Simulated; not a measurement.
PtS (P4₂/mmc, No. 131), treated with HSE06 (plane waves, PAW).

Numerical settings: plane-wave cutoff 500 eV, 6×6×4 k mesh (along the axes of the cell as run), gaussian smearing 0.02 eV, scalar-relativistic PAW data made under PBE.

Computed at the level's own relaxed cell.

Estimate the volume per atom, equilibrium lattice constant a, lattice parameter c and band gap that the calculation returns.


- volume per atom: 18.64 Å³/atom
- equilibrium lattice constant a: 3.508 Å
- lattice parameter c: 6.057 Å
- band gap: 1.82 eV (on the SCF k mesh)

Measured, for comparison: band gap 0.8 eV (room temperature, no zero-point or thermal correction; as tabulated in Setten et al. (2017), arXiv:1709.07349).

Spin–orbit coupling is not included.

The result took around 13 core-minutes (rough).
